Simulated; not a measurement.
**MgNaH (singlet): correlated methods under varied settings at angle Na1–Mg2–H3 = 180.0°**

What do other methods and options give for MgNaH (singlet) at this geometry, and how long do they take?

Computed with an electronic-structure code, Gaussian basis. Level: the settings change from run to run.

26 further runs of the same task are left out: 14 for a known fault of the program, 9 that didn't finish, 3 set aside as unsound or not needed. Runs told in other sessions of the task aren't counted.

## Step 1: What is computed

The geometry derives from a PBE0/def2-TZVP stationary point (not a proven minimum). One angle is set to the value named; bond lengths are kept.

3 atoms, charge 0, spin multiplicity 1.

Atoms are counted from 1 here; the program's logs count them from 0.

Bond lengths: Na1–Mg2 3.016 Å, Mg2–H3 1.747 Å. Angles: Na1–Mg2–H3 180.0°.

## Step 2: CCSD(T) on RHF/def2-SVPD

Input file in.yaml:

```yaml
crystal:
  periodic: [false, false, false]
  atoms:
    - {symbol: Na, position_ang: [0.000000, 0.000000, 2.593200]}
    - {symbol: Mg, position_ang: [0.000000, 0.000000, -0.422900]}
    - {symbol: H, position_ang: [0.000000, 0.000000, -2.170300]}
basis:
  gaussian: {orbitals: def2-SVPD}
magnetization: {spin_polarized: false}
correlation: {method: ccsd_t, electrons: outside_noble_gas}
accuracy: high
output: {forces: true}
```

Command:

```bash
$ dft run in.yaml --threads 1 --pin off --events-out ev --progress --plain --max-ram 2393MiB
```

The log of the run:

```text
Functional definition: HF
  name "HF"
  cite "Fock, Z. Phys. 61, 126 (1930) doi:10.1007/BF01340294"
  parent pbe
  exchange = exact_x
  correlation = 0
758 factors; integrals over basis functions are off by at most 3.5e-9 eV
mean field evaluation 1: about -9846.9093 eV, gradient 7.0e0 eV
mean field evaluation 2: about -9846.9220 eV, gradient 7.1e0 eV
mean field evaluation 4: about -9847.4528 eV, gradient 4.5e-1 eV
mean field evaluation 8: about -9847.4558 eV, gradient 5.6e-5 eV
mean field evaluation 16: about -9847.4380 eV, gradient 4.3e-2 eV
mean field -9847.45579210 eV, -361.8873255144 hartree, gradient 2.6e-8 eV, S^2 0.000000; 0 other end points of the search recorded, 0 dependent functions left out
10 core orbitals not correlated: weight in the atoms' cores, before any rotation towards them, 1.000 or more for the frozen orbitals, at most 0.000 for the correlated occupied ones
reference -9847.45579210 eV, -361.8873255144 hartree; 2, 2 occupied and 35, 35 virtual orbitals, 758 factors
second order -1.22604749 eV of doubles, -0.00000000 eV of singles
cycle   1  -1.54916011 eV  change   -3.2e-1 eV  update   7.0e-2
cycle   2  -1.72926445 eV  change   -1.8e-1 eV  update   3.1e-2
cycle   3  -1.73343208 eV  change   -4.2e-3 eV  update   7.5e-3
cycle   4  -1.73390665 eV  change   -4.7e-4 eV  update   3.5e-3
cycle   5  -1.73454897 eV  change   -6.4e-4 eV  update   1.1e-3
cycle   6  -1.73447270 eV  change    7.6e-5 eV  update   4.4e-4
cycle   7  -1.73441850 eV  change    5.4e-5 eV  update   1.8e-4
cycle   8  -1.73447083 eV  change   -5.2e-5 eV  update   7.6e-5
cycle   9  -1.73449853 eV  change   -2.8e-5 eV  update   2.7e-5
cycle  10  -1.73448751 eV  change    1.1e-5 eV  update   8.6e-6
cycle  11  -1.73448827 eV  change   -7.6e-7 eV  update   3.8e-6
cycle  12  -1.73448735 eV  change    9.2e-7 eV  update   1.8e-6
cycle  13  -1.73448805 eV  change   -7.0e-7 eV  update   8.2e-7
cycle  14  -1.73448836 eV  change   -3.1e-7 eV  update   3.1e-7
cycle  15  -1.73448828 eV  change    8.2e-8 eV  update   1.2e-7
cycle  16  -1.73448820 eV  change    7.6e-8 eV  update   5.8e-8
cycle  17  -1.73448818 eV  change    2.2e-8 eV  update   2.9e-8
cycle  18  -1.73448818 eV  change   -4.2e-9 eV  update   2.2e-8
cycle  19  -1.73448815 eV  change    2.8e-8 eV  update   1.0e-7
cycle  20  -1.73448814 eV  change    1.2e-8 eV  update   4.0e-8
cycle  21  -1.73448814 eV  change  -6.2e-10 eV  update   1.1e-8
cycle  22  -1.73448814 eV  change  -2.7e-10 eV  update   4.0e-9
cycle  23  -1.73448814 eV  change  -5.6e-10 eV  update   1.6e-9
cycle  24  -1.73448814 eV  change  -1.7e-10 eV  update  5.8e-10
cycle  25  -1.73448814 eV  change  -1.6e-10 eV  update  1.9e-10
perturbative correction -0.02171033 eV, -0.0007978401 hartree
the calculation of the forces begins
Total energy: -9849.21199058 eV, -361.9518646181 hartree
Atom 0 at     0.000000     0.000000     2.593200 Å, force    -0.000000    -0.000000     0.156582 eV/Å
Atom 1 at     0.000000     0.000000    -0.422900 Å, force     0.000000     0.000000    -0.087390 eV/Å
Atom 2 at     0.000000     0.000000    -2.170300 Å, force    -0.000000    -0.000000    -0.069192 eV/Å
Dipole moment:     0.000000     0.000000     1.405931 e Å
```

Wall time 1.4 s (1 thread of Intel Xeon at 2.60GHz, shared host).

From the report: correlation -1.7562 eV; T1 0.012; largest double amplitude 0.05.

## Step 3: HF/pcseg-2

Input file in.yaml:

```yaml
crystal:
  periodic: [false, false, false]
  atoms:
    - {symbol: Na, position_ang: [0.000000, 0.000000, 2.593200]}
    - {symbol: Mg, position_ang: [0.000000, 0.000000, -0.422900]}
    - {symbol: H, position_ang: [0.000000, 0.000000, -2.170300]}
basis:
  gaussian: {orbitals: pcseg-2}
magnetization: {spin_polarized: true, initial_magnetization: 0}
hamiltonian: {xc: hf, pseudopotentials: {relativity: none}}
output: {forces: true, orbitals: {seedname: orbitals}}
```

Same command.

The log of the run:

```text
Functional definition: HF
  name "HF"
  cite "Fock, Z. Phys. 61, 126 (1930) doi:10.1007/BF01340294"
  parent pbe
  exchange = exact_x
  correlation = 0
405 factors; integrals over basis functions are off by at most 8.1e-4 eV
mean field evaluation 1: about -9850.2361 eV, gradient 5.4e0 eV
mean field evaluation 2: about -9850.2574 eV, gradient 5.4e0 eV
mean field evaluation 4: about -9850.8143 eV, gradient 3.6e-1 eV
mean field evaluation 8: about -9850.8179 eV, gradient 1.3e-4 eV
mean field evaluation 16: about -9850.7799 eV, gradient 3.4e-1 eV
mean field evaluation 32: about -9846.5570 eV, gradient 6.4e0 eV
mean field -9850.81791381 eV, -362.0108812083 hartree, gradient 5.3e-6 eV, S^2 0.000000; 0 other end points of the search recorded, 0 dependent functions left out
the calculation of the forces begins
reference -9850.81791381 eV, -362.0108812083 hartree; 12, 12 occupied and 40, 40 virtual orbitals, 405 factors
Total energy: -9850.81791381 eV, -362.0108812083 hartree
Atom 0 at     0.000000     0.000000     2.593200 Å, force     0.000000    -0.000000     0.155224 eV/Å
Atom 1 at     0.000000     0.000000    -0.422900 Å, force    -0.000000    -0.000000    -0.141420 eV/Å
Atom 2 at     0.000000     0.000000    -2.170300 Å, force     0.000000     0.000000    -0.013804 eV/Å
Dipole moment:     0.000000     0.000000     1.383204 e Å
```

Run time: 0.63 s. Hardware: 1 thread of Intel Xeon at 2.60GHz, shared host.

From the report: ⟨S²⟩ of the determinant 0.000 (pure singlet: 0.00).

## Step 4: CCSD on UHF/6-31++G**

Input file in.yaml:

```yaml
crystal:
  periodic: [false, false, false]
  atoms:
    - {symbol: Na, position_ang: [0.000000, 0.000000, 2.593200]}
    - {symbol: Mg, position_ang: [0.000000, 0.000000, -0.422900]}
    - {symbol: H, position_ang: [0.000000, 0.000000, -2.170300]}
basis:
  gaussian: {orbitals: "6-31++G**", fitting: {mean_field: def2-universal-jkfit}}
magnetization: {spin_polarized: true, initial_magnetization: 0}
correlation: {method: ccsd, electrons: outside_noble_gas}
output: {forces: true}
```

Same command.

The log of the run:

```text
Functional definition: HF
  name "HF"
  cite "Fock, Z. Phys. 61, 126 (1930) doi:10.1007/BF01340294"
  parent pbe
  exchange = exact_x
  correlation = 0
242 factors; integrals over basis functions are off by at most 4.2e-1 eV
mean field evaluation 1: about -9849.8409 eV, gradient 5.2e0 eV
mean field evaluation 2: about -9850.3312 eV, gradient 1.4e0 eV
mean field evaluation 4: about -9850.3880 eV, gradient 3.3e-2 eV
mean field evaluation 8: about -9850.3312 eV, gradient 1.4e0 eV
mean field evaluation 16: about -9849.7826 eV, gradient 2.7e0 eV
mean field evaluation 32: about -9848.9251 eV, gradient 3.2e0 eV
mean field evaluation 64: about -9847.0664 eV, gradient 6.5e-1 eV
mean field evaluation 96: about -9849.7225 eV, gradient 2.1e0 eV
mean field -9850.38802889 eV, -361.9950832288 hartree, gradient 1.8e-6 eV, S^2 0.000000; 7 other end points of the search recorded, 0 dependent functions left out
determinant -9850.38802889 eV, -361.9950832288 hartree, with singles and doubles -9852.06672751 eV, -362.0567742652 hartree
determinant -9848.55981502 eV, -361.9278976083 hartree, with singles and doubles -9849.90012680 eV, -361.9771531579 hartree
determinant -9848.34300490 eV, -361.9199299834 hartree, with singles and doubles -9849.91691663 eV, -361.9777701727 hartree
determinant -9847.09937100 eV, -361.8742272804 hartree, with no singles and doubles
determinant -9850.38802889 eV, -361.9950832288 hartree, with singles and doubles -9852.02330891 eV, -362.0551786612 hartree
determinant -9848.55981502 eV, -361.9278976083 hartree, with singles and doubles -9849.90615059 eV, -361.9773745280 hartree
determinant -9848.34300490 eV, -361.9199299834 hartree, with singles and doubles -9849.89313048 eV, -361.9768960478 hartree
10 core orbitals not correlated: weight in the atoms' cores, before any rotation towards them, 1.000 or more for the frozen orbitals, at most 0.000 for the correlated occupied ones
reference -9850.38802889 eV, -361.9950832288 hartree; 2, 2 occupied and 40, 40 virtual orbitals, 242 factors
second order -1.17113042 eV of doubles, -0.00000000 eV of singles
cycle   1  -1.63515953 eV  change    1.2e-4 eV  update   4.9e-4
cycle   2  -1.63510712 eV  change    5.2e-5 eV  update   2.9e-4
cycle   3  -1.63506994 eV  change    3.7e-5 eV  update   1.8e-4
cycle   4  -1.63508875 eV  change   -1.9e-5 eV  update   4.6e-5
cycle   5  -1.63512740 eV  change   -3.9e-5 eV  update   2.0e-5
cycle   6  -1.63513598 eV  change   -8.6e-6 eV  update   5.9e-6
cycle   7  -1.63513813 eV  change   -2.2e-6 eV  update   3.2e-6
cycle   8  -1.63513619 eV  change    1.9e-6 eV  update   1.3e-6
cycle   9  -1.63513572 eV  change    4.7e-7 eV  update   3.8e-7
cycle  10  -1.63513572 eV  change   -7.2e-9 eV  update   1.2e-7
the calculation of the forces begins
Total energy: -9852.02316461 eV, -362.0551733583 hartree
Atom 0 at     0.000000     0.000000     2.593200 Å, force    -0.000000     0.000000     0.027119 eV/Å
Atom 1 at     0.000000     0.000000    -0.422900 Å, force     0.000000    -0.000000     0.013667 eV/Å
Atom 2 at     0.000000     0.000000    -2.170300 Å, force     0.000000    -0.000000    -0.040786 eV/Å
Dipole moment:     0.000000     0.000000     1.329174 e Å
```

It took 2.4 s on 1 thread of Intel Xeon at 2.60GHz, shared host.

From the report: ⟨S²⟩ of the determinant 0.000 (pure singlet: 0.00); correlation -1.6351 eV; T1 0.015; largest double amplitude 0.04.

## Step 5: CCSD on UHF/cc-pVDZ

Input file in.yaml:

```yaml
crystal:
  periodic: [false, false, false]
  atoms:
    - {symbol: Na, position_ang: [0.000000, 0.000000, 2.593200]}
    - {symbol: Mg, position_ang: [0.000000, 0.000000, -0.422900]}
    - {symbol: H, position_ang: [0.000000, 0.000000, -2.170300]}
basis:
  gaussian: {orbitals: cc-pVDZ}
magnetization: {spin_polarized: true, initial_magnetization: 0}
correlation: {method: ccsd, electrons: outside_noble_gas, diis_vectors: 1}
```

Same command.

The log of the run:

```text
Functional definition: HF
  name "HF"
  cite "Fock, Z. Phys. 61, 126 (1930) doi:10.1007/BF01340294"
  parent pbe
  exchange = exact_x
  correlation = 0
373 factors; integrals over basis functions are off by at most 1.1e-3 eV
mean field evaluation 1: about -9850.4604 eV, gradient 5.0e0 eV
mean field evaluation 2: about -9850.4879 eV, gradient 5.0e0 eV
mean field evaluation 4: about -9851.0217 eV, gradient 3.2e-1 eV
mean field evaluation 8: about -9851.0241 eV, gradient 1.2e-4 eV
mean field evaluation 16: about -9850.4598 eV, gradient 2.6e0 eV
mean field evaluation 32: about -9850.9976 eV, gradient 3.0e-1 eV
mean field evaluation 64: about -9848.9807 eV, gradient 4.1e-2 eV
mean field evaluation 96: about -9849.5339 eV, gradient 2.8e0 eV
mean field evaluation 128: about -9848.9810 eV, gradient 2.9e-4 eV
mean field -9851.02411179 eV, -362.0184588442 hartree, gradient 2.6e-6 eV, S^2 0.000000; 6 other end points of the search recorded, 0 dependent functions left out
determinant -9851.02411179 eV, -362.0184588442 hartree, with singles and doubles -9852.74619746 eV, -362.0817443253 hartree
determinant -9849.19518253 eV, -361.9512469336 hartree, with singles and doubles -9850.58017568 eV, -362.0021444933 hartree
determinant -9848.98100839 eV, -361.9433761791 hartree, with singles and doubles -9850.62648456 eV, -362.0038463131 hartree
10 core orbitals not correlated: weight in the atoms' cores, before any rotation towards them, 1.000 or more for the frozen orbitals, at most 0.000 for the correlated occupied ones
reference -9851.02411179 eV, -362.0184588442 hartree; 2, 2 occupied and 29, 29 virtual orbitals, 373 factors
second order -1.21109108 eV of doubles, -0.00000000 eV of singles
cycle   1  -1.69828852 eV  change   -1.4e-2 eV  update   2.0e-2
cycle   2  -1.70242595 eV  change   -4.1e-3 eV  update   5.8e-3
cycle   3  -1.70404614 eV  change   -1.6e-3 eV  update   2.3e-3
cycle   4  -1.70503923 eV  change   -9.9e-4 eV  update   9.4e-4
cycle   5  -1.70515815 eV  change   -1.2e-4 eV  update   3.6e-4
cycle   6  -1.70523184 eV  change   -7.4e-5 eV  update   2.0e-4
cycle   7  -1.70527355 eV  change   -4.2e-5 eV  update   1.2e-4
cycle   8  -1.70531068 eV  change   -3.7e-5 eV  update   7.5e-5
cycle   9  -1.70532578 eV  change   -1.5e-5 eV  update   4.7e-5
cycle  10  -1.70533444 eV  change   -8.7e-6 eV  update   3.1e-5
cycle  11  -1.70533949 eV  change   -5.0e-6 eV  update   2.0e-5
cycle  12  -1.70534410 eV  change   -4.6e-6 eV  update   1.3e-5
cycle  13  -1.70534597 eV  change   -1.9e-6 eV  update   8.9e-6
cycle  14  -1.70534715 eV  change   -1.2e-6 eV  update   6.1e-6
cycle  15  -1.70534771 eV  change   -5.6e-7 eV  update   4.2e-6
Total energy: -9852.72945950 eV, -362.0811292166 hartree
```

Wall time 1.2 s (1 thread of Intel Xeon at 2.60GHz, shared host).

From the report: ⟨S²⟩ of the determinant 0.000 (pure singlet: 0.00); correlation -1.7053 eV; T1 0.013; largest double amplitude 0.06.

(Part 1 of 2 ends here.)
